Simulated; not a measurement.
# AlC₂ (doublet): PBE, r2SCAN, PBE0, B3LYP, wB97M-V, B2PLYP over vertical spin and charge gaps, cc-pVTZ, part 2 of 3

Gaussian basis; cc-pVTZ, all electrons in the functionals, frozen cores in the correlation of double hybrids and RPA. Earlier steps stand in the parts before.

## Step 11: PBE0, charge 0, quartet

The input, in.yaml:

```yaml
crystal:
  periodic: [false, false, false]
  atoms:
    - {symbol: C, position_ang: [0.000000, 0.000000, 1.920050]}
    - {symbol: Al, position_ang: [0.000000, 0.000000, 0.000000]}
    - {symbol: C, position_ang: [0.000000, 0.000000, -1.920050]}
basis:
  gaussian: {orbitals: cc-pVTZ}
magnetization: {spin_polarized: true, initial_magnetization: 3}
hamiltonian: {xc: {name: PBE0}}
output: {orbitals: {seedname: orbitals}}
```

Command:

```bash
$ dft run in.yaml --threads 2 --pin off --events-out ev --progress --plain --max-ram 24576MiB --backend cuda --devices 0, --max-vram 18GiB
```

Output, cut to the lines that bear on the results:

```text
Functional definition: PBE0
  name "PBE0"
  cite "Adamo & Barone, J. Chem. Phys. 110, 6158 (1999) doi:10.1063/1.478522"
  cite "Perdew, Burke & Ernzerhof, Phys. Rev. Lett. 77, 3865 (1996) doi:10.1103/PhysRevLett.77.3865"
  parent pbe
[...]
631 factors; their error is unknown
[...]
mean field -8654.79958689 eV, -318.0580183843 hartree, gradient 2.6e-6 eV, S^2 4.728855; 13 other end points of the search recorded, 0 dependent functions left out
reference -8654.79961419 eV, -318.0580193875 hartree; 14, 11 occupied and 80, 83 virtual orbitals, 631 factors
Total energy: -8654.79961419 eV, -318.0580193875 hartree
```

Wall time 27 s (1 × H100 (card shared with other runs) with 2 threads of AMD EPYC 7R13, shared host); peak host memory 0.78 GiB.

From the report: ⟨S²⟩ of the determinant 4.729 (pure quartet: 3.75). The determinant is far from a pure spin state, so its energy mixes those of several spin states (harmless only where they are near-degenerate, as at dissociation).

From charge 0, doublet: +0.295 eV.

## Step 12: PBE0, charge 1, singlet

in.yaml, as its differences from that of step 11:

```diff
@@ -8,3 +8,4 @@
   gaussian: {orbitals: cc-pVTZ}
-magnetization: {spin_polarized: true, initial_magnetization: 3}
+total_charge: 1
+magnetization: {spin_polarized: true, initial_magnetization: 0}
 hamiltonian: {xc: {name: PBE0}}
```

Command:

```bash
$ dft run in.yaml --threads 1 --pin off --events-out ev --progress --plain --max-ram 4096MiB --backend cpu
```

Output, cut to the lines that bear on the results:

```text
Functional definition: PBE0
  name "PBE0"
  cite "Adamo & Barone, J. Chem. Phys. 110, 6158 (1999) doi:10.1063/1.478522"
  cite "Perdew, Burke & Ernzerhof, Phys. Rev. Lett. 77, 3865 (1996) doi:10.1103/PhysRevLett.77.3865"
  parent pbe
[...]
631 factors; their error is unknown
[...]
mean field -8646.61136953 eV, -317.7571069465 hartree, gradient 7.8e-6 eV, S^2 2.853379; 10 other end points of the search recorded, 0 dependent functions left out
reference -8646.61139841 eV, -317.7571080078 hartree; 12, 12 occupied and 82, 82 virtual orbitals, 631 factors
Total energy: -8646.61139841 eV, -317.7571080078 hartree
```

Run time: 20 s. Hardware: 1 thread of AMD EPYC 7R13, shared host.

From the report: ⟨S²⟩ of the determinant 2.853 (pure singlet: 0.00). The determinant is far from a pure spin state, so its energy mixes those of several spin states (harmless only where they are near-degenerate, as at dissociation).

From charge 0, doublet: +8.483 eV.

## Step 13: PBE0, charge 1, triplet

in.yaml, as its differences from that of step 12:

```diff
@@ -9,4 +9,4 @@
 total_charge: 1
-magnetization: {spin_polarized: true, initial_magnetization: 0}
+magnetization: {spin_polarized: true, initial_magnetization: 2}
 hamiltonian: {xc: {name: PBE0}}
-output: {orbitals: {seedname: orbitals}}
+output: {forces: true, orbitals: {seedname: orbitals}}
```

Command:

```bash
$ dft run in.yaml --threads 2 --pin off --events-out ev --progress --plain --max-ram 24576MiB --backend cuda --devices 0, --max-vram 18GiB
```

Output, cut to the lines that bear on the results:

```text
Functional definition: PBE0
  name "PBE0"
  cite "Adamo & Barone, J. Chem. Phys. 110, 6158 (1999) doi:10.1063/1.478522"
  cite "Perdew, Burke & Ernzerhof, Phys. Rev. Lett. 77, 3865 (1996) doi:10.1103/PhysRevLett.77.3865"
  parent pbe
[...]
631 factors; their error is unknown
[...]
mean field -8646.11899754 eV, -317.7390126098 hartree, gradient 2.9e-6 eV, S^2 3.602912; 17 other end points of the search recorded, 0 dependent functions left out
[...]
WARN: the results are in doubt because the forces break the atoms' symmetry
Total energy: -8646.11902705 eV, -317.7390136941 hartree
Atom 0 at     0.000000     0.000000     1.920050 Å, force    -0.000000     0.026946     0.855448 eV/Å
Atom 1 at     0.000000     0.000000     0.000000 Å, force     0.000000    -0.053892    -1.860321 eV/Å
Atom 2 at     0.000000     0.000000    -1.920050 Å, force    -0.000000     0.026946     1.004872 eV/Å
Dipole moment:     0.000000    -0.032746     0.013645 e Å
In doubt: the forces break the atoms' symmetry
```

Wall time 7.5 s (1 × H100 (card shared with other runs) with 2 threads of AMD EPYC 7R13, shared host); peak host memory 0.79 GiB.

From the report: ⟨S²⟩ of the determinant 3.603 (pure triplet: 2.00). The determinant is far from a pure spin state, so its energy mixes those of several spin states (harmless only where they are near-degenerate, as at dissociation). The program marks this result as in doubt; its last lines say why.

From charge 0, doublet: +8.976 eV.

## Step 14: B3LYP, charge 0, doublet

The input, in.yaml:

```yaml
crystal:
  periodic: [false, false, false]
  atoms:
    - {symbol: C, position_ang: [0.000000, 0.000000, 1.920050]}
    - {symbol: Al, position_ang: [0.000000, 0.000000, 0.000000]}
    - {symbol: C, position_ang: [0.000000, 0.000000, -1.920050]}
basis:
  gaussian: {orbitals: cc-pVTZ}
magnetization: {spin_polarized: true, initial_magnetization: 1}
hamiltonian: {xc: {name: B3LYP}}
```

Same command.

Output, cut to the lines that bear on the results:

```text
Functional definition: B3LYP
  name "B3LYP"
  cite "Stephens, Devlin, Chabalowski & Frisch, J. Phys. Chem. 98, 11623 (1994) doi:10.1021/j100096a001"
  cite "Becke, Phys. Rev. A 38, 3098 (1988) doi:10.1103/PhysRevA.38.3098"
  cite "Lee, Yang & Parr, Phys. Rev. B 37, 785 (1988) doi:10.1103/PhysRevB.37.785"
  cite "Vosko, Wilk & Nusair, Can. J. Phys. 58, 1200 (1980) doi:10.1139/p80-159"
[...]
613 factors; their error is unknown
[...]
mean field -8661.40912892 eV, -318.3009145739 hartree, gradient 1.4e-5 eV, S^2 2.634578; 12 other end points of the search recorded, 0 dependent functions left out
reference -8661.40933164 eV, -318.3009220238 hartree; 13, 12 occupied and 81, 82 virtual orbitals, 613 factors
Total energy: -8661.40933164 eV, -318.3009220238 hartree
```

Run time: 42 s. Hardware: 1 × H100 (card shared with other runs) with 2 threads of AMD EPYC 7R13, shared host; peak host memory 0.79 GiB.

From the report: ⟨S²⟩ of the determinant 2.635 (pure doublet: 0.75). The determinant is far from a pure spin state, so its energy mixes those of several spin states (harmless only where they are near-degenerate, as at dissociation).

## Step 15: B3LYP, charge 0, quartet

in.yaml, as its differences from that of step 14:

```diff
@@ -8,3 +8,3 @@
   gaussian: {orbitals: cc-pVTZ}
-magnetization: {spin_polarized: true, initial_magnetization: 1}
+magnetization: {spin_polarized: true, initial_magnetization: 3}
 hamiltonian: {xc: {name: B3LYP}}
```

The command is unchanged.

Output, cut to the lines that bear on the results:

```text
Functional definition: B3LYP
  name "B3LYP"
  cite "Stephens, Devlin, Chabalowski & Frisch, J. Phys. Chem. 98, 11623 (1994) doi:10.1021/j100096a001"
  cite "Becke, Phys. Rev. A 38, 3098 (1988) doi:10.1103/PhysRevA.38.3098"
  cite "Lee, Yang & Parr, Phys. Rev. B 37, 785 (1988) doi:10.1103/PhysRevB.37.785"
  cite "Vosko, Wilk & Nusair, Can. J. Phys. 58, 1200 (1980) doi:10.1139/p80-159"
[...]
613 factors; their error is unknown
[...]
mean field -8661.15535377 eV, -318.2915885091 hartree, gradient 3.6e-6 eV, S^2 4.690875; 16 other end points of the search recorded, 0 dependent functions left out
reference -8661.15556033 eV, -318.2915961001 hartree; 14, 11 occupied and 80, 83 virtual orbitals, 613 factors
Total energy: -8661.15556033 eV, -318.2915961001 hartree
```

It took 41 s on 1 × H100 (card shared with other runs) with 2 threads of AMD EPYC 7R13, shared host; peak host memory 0.79 GiB.

From the report: ⟨S²⟩ of the determinant 4.691 (pure quartet: 3.75). The determinant is far from a pure spin state, so its energy mixes those of several spin states (harmless only where they are near-degenerate, as at dissociation).

From charge 0, doublet: +0.254 eV.

## Step 16: B3LYP, charge 1, singlet

in.yaml, as its differences from that of step 15:

```diff
@@ -8,3 +8,4 @@
   gaussian: {orbitals: cc-pVTZ}
-magnetization: {spin_polarized: true, initial_magnetization: 3}
+total_charge: 1
+magnetization: {spin_polarized: true, initial_magnetization: 0}
 hamiltonian: {xc: {name: B3LYP}}
```

Command:

```bash
$ dft run in.yaml --threads 1 --pin off --events-out ev --progress --plain --max-ram 4096MiB --backend cpu
```

Output, cut to the lines that bear on the results:

```text
Functional definition: B3LYP
  name "B3LYP"
  cite "Stephens, Devlin, Chabalowski & Frisch, J. Phys. Chem. 98, 11623 (1994) doi:10.1021/j100096a001"
  cite "Becke, Phys. Rev. A 38, 3098 (1988) doi:10.1103/PhysRevA.38.3098"
  cite "Lee, Yang & Parr, Phys. Rev. B 37, 785 (1988) doi:10.1103/PhysRevB.37.785"
  cite "Vosko, Wilk & Nusair, Can. J. Phys. 58, 1200 (1980) doi:10.1139/p80-159"
[...]
613 factors; their error is unknown
[...]
mean field -8652.64386013 eV, -317.9787968872 hartree, gradient 7.3e-6 eV, S^2 2.780232; 12 other end points of the search recorded, 0 dependent functions left out
reference -8652.64407653 eV, -317.9788048397 hartree; 12, 12 occupied and 82, 82 virtual orbitals, 613 factors
Total energy: -8652.64407653 eV, -317.9788048397 hartree
```

Run time: 22 s. Hardware: 1 thread of AMD EPYC 7R13, shared host.

From the report: ⟨S²⟩ of the determinant 2.780 (pure singlet: 0.00). The determinant is far from a pure spin state, so its energy mixes those of several spin states (harmless only where they are near-degenerate, as at dissociation).

From charge 0, doublet: +8.765 eV.

## Step 17: B3LYP, charge 1, triplet

in.yaml, as its differences from that of step 16:

```diff
@@ -9,3 +9,3 @@
 total_charge: 1
-magnetization: {spin_polarized: true, initial_magnetization: 0}
+magnetization: {spin_polarized: true, initial_magnetization: 2}
 hamiltonian: {xc: {name: B3LYP}}
```

Command:

```bash
$ dft run in.yaml --threads 2 --pin off --events-out ev --progress --plain --max-ram 24576MiB --backend cuda --devices 0, --max-vram 18GiB
```

Output, cut to the lines that bear on the results:

```text
Functional definition: B3LYP
  name "B3LYP"
  cite "Stephens, Devlin, Chabalowski & Frisch, J. Phys. Chem. 98, 11623 (1994) doi:10.1021/j100096a001"
  cite "Becke, Phys. Rev. A 38, 3098 (1988) doi:10.1103/PhysRevA.38.3098"
  cite "Lee, Yang & Parr, Phys. Rev. B 37, 785 (1988) doi:10.1103/PhysRevB.37.785"
  cite "Vosko, Wilk & Nusair, Can. J. Phys. 58, 1200 (1980) doi:10.1139/p80-159"
[...]
613 factors; their error is unknown
[...]
mean field -8652.31831727 eV, -317.9668334076 hartree, gradient 4.7e-6 eV, S^2 3.468811; 18 other end points of the search recorded, 0 dependent functions left out
reference -8652.31854109 eV, -317.9668416327 hartree; 13, 11 occupied and 81, 83 virtual orbitals, 613 factors
Total energy: -8652.31854109 eV, -317.9668416327 hartree
```

It took 26 s on 1 × H100 (card shared with other runs) with 2 threads of AMD EPYC 7R13, shared host; peak host memory 0.78 GiB.

From the report: ⟨S²⟩ of the determinant 3.469 (pure triplet: 2.00). The determinant is far from a pure spin state, so its energy mixes those of several spin states (harmless only where they are near-degenerate, as at dissociation).

From charge 0, doublet: +9.091 eV.

## Step 18: wB97M-V, charge 0, doublet

in.yaml, as its differences from that of step 17:

```diff
@@ -8,4 +8,4 @@
   gaussian: {orbitals: cc-pVTZ}
-total_charge: 1
-magnetization: {spin_polarized: true, initial_magnetization: 2}
-hamiltonian: {xc: {name: B3LYP}}
+magnetization: {spin_polarized: true, initial_magnetization: 1}
+hamiltonian: {xc: {name: wB97M-V}}
+output: {orbitals: {seedname: orbitals}}
```

Launched as before.

Output, cut to the lines that bear on the results:

```text
Functional definition: wB97M-V
  name "wB97M-V"
  cite "Mardirossian & Head-Gordon, J. Chem. Phys. 144, 214110 (2016) doi:10.1063/1.4952647"
  cite "Becke, J. Chem. Phys. 107, 8554 (1997) doi:10.1063/1.475007"
  cite "Vydrov & Van Voorhis, J. Chem. Phys. 133, 244103 (2010) doi:10.1063/1.3521275"
  # Of w^i u^j: cxij and so on, Table III.
[...]
  gx(w, u) = 1 - cx + cx01*u + cx10*w
[...]
      + integral(e_c_pw_mod_opposite_spin*gos(b97_w_opposite, b97_u_opposite)) + vv10(b, c)
601 factors; their error is unknown
141 factors; integrals over basis functions are off by at most 7.2e-5 eV
[...]
mean field -8659.52826715 eV, -318.2317941788 hartree, gradient 2.4e-5 eV, S^2 2.672765; 6 other end points of the search recorded, 0 dependent functions left out
reference -8659.52830583 eV, -318.2317956000 hartree; 13, 12 occupied and 81, 82 virtual orbitals, 601 factors
Total energy: -8659.52830583 eV, -318.2317956000 hartree
```

Wall time 29 s (1 × H100 (card shared with other runs) with 2 threads of AMD EPYC 7R13, shared host); peak host memory 0.83 GiB.

From the report: ⟨S²⟩ of the determinant 2.673 (pure doublet: 0.75). The determinant is far from a pure spin state, so its energy mixes those of several spin states (harmless only where they are near-degenerate, as at dissociation).

## Step 19: wB97M-V, charge 0, quartet

in.yaml, as its differences from that of step 18:

```diff
@@ -8,3 +8,3 @@
   gaussian: {orbitals: cc-pVTZ}
-magnetization: {spin_polarized: true, initial_magnetization: 1}
+magnetization: {spin_polarized: true, initial_magnetization: 3}
 hamiltonian: {xc: {name: wB97M-V}}
```

Launched as before.

Output, cut to the lines that bear on the results:

```text
Functional definition: wB97M-V
  name "wB97M-V"
  cite "Mardirossian & Head-Gordon, J. Chem. Phys. 144, 214110 (2016) doi:10.1063/1.4952647"
  cite "Becke, J. Chem. Phys. 107, 8554 (1997) doi:10.1063/1.475007"
  cite "Vydrov & Van Voorhis, J. Chem. Phys. 133, 244103 (2010) doi:10.1063/1.3521275"
  # Of w^i u^j: cxij and so on, Table III.
[...]
  gx(w, u) = 1 - cx + cx01*u + cx10*w
[...]
      + integral(e_c_pw_mod_opposite_spin*gos(b97_w_opposite, b97_u_opposite)) + vv10(b, c)
601 factors; their error is unknown
141 factors; integrals over basis functions are off by at most 7.2e-5 eV
[...]
mean field -8659.10417162 eV, -318.2162089553 hartree, gradient 1.7e-5 eV, S^2 4.741065; 12 other end points of the search recorded, 0 dependent functions left out
reference -8659.10421012 eV, -318.2162103704 hartree; 14, 11 occupied and 80, 83 virtual orbitals, 601 factors
Total energy: -8659.10421012 eV, -318.2162103704 hartree
```

Wall time 96 s (1 × H100 (card shared with other runs) with 2 threads of AMD EPYC 7R13, shared host); peak host memory 0.86 GiB.

From the report: ⟨S²⟩ of the determinant 4.741 (pure quartet: 3.75). The determinant is far from a pure spin state, so its energy mixes those of several spin states (harmless only where they are near-degenerate, as at dissociation).

From charge 0, doublet: +0.424 eV.

(Continued in part 3 of 3.)
